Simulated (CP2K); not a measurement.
**C2H2O (ethenone) at B3LYP/6-31G(d) (spherical functions)**

Wanted: a single-point energy of C2H2O (ethenone). 

The calculation is run with CP2K 2026.2.

1 further run of the same task is left out (set aside as unsound or not needed).

**Measured values to compare with.**

From NIST CCCBDB, for the gas: dipole moment 1.42 D.

The runs below are set against these values where they give the same quantity.

### Step 1. The system as given

C2H2O: 5 atoms, total charge 0, spin state singlet. SMILES: `C=C=O`. The coordinates come from a PBE0-D4/def2-TZVP relaxation.

Bond lengths: C1–C2 1.307 Å, C2–O3 1.156 Å, C1–H4 1.080 Å, C1–H5 1.080 Å. Angles: C1–C2–O3 180.0°, C2–C1–H4 119.5°, C2–C1–H5 119.5°, H4–C1–H5 121.1°.

### Step 2. A single-point energy at B3LYP/6-31G(d) (spherical functions)

File job.inp:

```
&FORCE_EVAL
    METHOD QS
    &DFT
        BASIS_SET_FILE_NAME ./6_31gs.basis
        POTENTIAL_FILE_NAME POTENTIAL
        ! Quickstep
        &QS
            METHOD GAPW
            EPS_DEFAULT 1.0E-10
        &END QS
        &MGRID
            CUTOFF 280
            REL_CUTOFF 50
            NGRIDS 4
        &END MGRID
        ! no periodic images
        &POISSON
            PERIODIC NONE
            POISSON_SOLVER WAVELET
        &END POISSON
        &SCF
            SCF_GUESS ATOMIC
            EPS_SCF 1.0E-07
            MAX_SCF 100
            ADDED_MOS 3
            &DIAGONALIZATION
                ALGORITHM STANDARD
            &END DIAGONALIZATION
            &MIXING
                METHOD DIRECT_P_MIXING
                ALPHA 0.4
            &END MIXING
        &END SCF
        ! functional
        &XC
            &XC_FUNCTIONAL
                &HYB_GGA_XC_B3LYP
                &END HYB_GGA_XC_B3LYP
            &END XC_FUNCTIONAL
            ! exact exchange
            &HF
                FRACTION 0.2
                &SCREENING
                    EPS_SCHWARZ 1.0E-10
                &END SCREENING
                &MEMORY
                    MAX_MEMORY 1050
                &END MEMORY
            &END HF
        &END XC
        ! extra output
        &PRINT
            &MOMENTS
                PERIODIC F
                REFERENCE COM
                MAX_MOMENT 1
            &END MOMENTS
            &MO ON
                ENERGIES T
                OCCUPATION_NUMBERS T
                NDIGITS 6
                &EACH
                    QS_SCF 0
                &END EACH
                ADD_LAST NUMERIC
            &END MO
            &LOWDIN ON
            &END LOWDIN
            &HIRSHFELD OFF
            &END HIRSHFELD
        &END PRINT
    &END DFT
    ! structure
    &SUBSYS
        ! box in angstrom
        &CELL
            ABC 12.5 12.5 12.5
            PERIODIC NONE
        &END CELL
        &COORD
            UNIT bohr
            C     -0.6837029     0.5272336    -0.5115489
            C      1.0115704    -0.8122043     0.6850257
            O      2.5114460    -1.9974405     1.7436503
            H     -2.2754192    -0.4106375    -1.3777993
            H     -0.4695969     2.5537759    -0.6175625
        &END COORD
        &TOPOLOGY
            &CENTER_COORDINATES
            &END CENTER_COORDINATES
        &END TOPOLOGY
        &KIND C
            BASIS_SET 6-31Gs
            POTENTIAL ALL
            LEBEDEV_GRID 194
            RADIAL_GRID 100
        &END KIND
        &KIND O
            BASIS_SET 6-31Gs
            POTENTIAL ALL
            LEBEDEV_GRID 194
            RADIAL_GRID 100
        &END KIND
        &KIND H
            BASIS_SET 6-31Gs
            POTENTIAL ALL
            LEBEDEV_GRID 194
            RADIAL_GRID 100
        &END KIND
    &END SUBSYS
&END FORCE_EVAL
&GLOBAL
    PROJECT job
    RUN_TYPE ENERGY
    PRINT_LEVEL MEDIUM
&END GLOBAL
```

Run with:

```bash
OMP_NUM_THREADS=1 cp2k.psmp -i job.inp > job.out 2>&1
```

The program printed:

```text
CP2K| version string:                                       CP2K version 2026.2
[...]
 GLOBAL| Method name                                                        CP2K
[...]
 GLOBAL| Run type                                                         ENERGY
[...]
 DFT| Spin restricted Kohn-Sham (RKS) calculation                            RKS
 DFT| Multiplicity                                                             1
[...]
 DFT| Charge                                                                   0
[...]
 FUNCTIONAL| HYB_GGA_XC_B3LYP:
[...]
 QS| Method:                                                                GAPW
[...]
 QS| Density cutoff [a.u.]:                                                140.0
[...]
 QS| Relative density cutoff [a.u.]:                                        25.0
[...]
                             - Atoms:                                          5
[...]
                             - Spherical basis functions:                     46
[...]
 Number of electrons:                                                         22
[...]
     1 P_Mix/Diag. 0.40E+00    2.5     0.63161342      -153.1612703449 -1.53E+02
[...]
    16 DIIS/Diag.  0.13E-06    1.4     0.00000004      -152.5946103229  2.84E-14
  *** SCF run converged in    16 steps ***
[...]
  Overlap energy of the core charge distribution:               0.00001750854302
  Self energy of the core charge distribution:               -133.95656138370975
  Core Hamiltonian energy:                                    -20.15086597539040
  Hartree energy:                                              45.68635914633026
  Exchange-correlation energy:                                 -6.54341180974040
  Hartree-Fock Exchange energy:                                -3.85065129395475
[...]
                     Mulliken Population Analysis
 #  Atom  Element  Kind  Atomic population                           Net charge
       1     C        1          6.511087                             -0.511087
       2     C        1          5.583159                              0.416841
       3     O        2          8.298103                             -0.298103
       4     H        3          0.803818                              0.196182
       5     H        3          0.803832                              0.196168
 # Total charge                             22.000000                  0.000000
[...]
  Dipole moment [Debye]
    X= -0.9589073E+00 Y=  0.7577897E+00 Z= -0.6766495E+00  Total=      1.3969978
 ENERGY| Total FORCE_EVAL ( QS ) energy [hartree]           -152.594610322916225
[...]
```

It took 25 s on 1 thread of Arm Neoverse V2, shared host; peak memory 0.86 GiB.

### Step 3. Summary of results

Level: B3LYP/6-31G* (spherical functions).

| quantity | value |
| --- | --- |
| total energy | -152.59461 Eh |
| dipole moment | 1.40 D |
| HOMO energy | -6.50 eV |
| LUMO energy | -0.83 eV |
| HOMO–LUMO gap | 5.67 eV |

What this shows: The measured dipole moment is 1.42 D (NIST CCCBDB); the computed value is 0.02 D (1.6 %) too low.
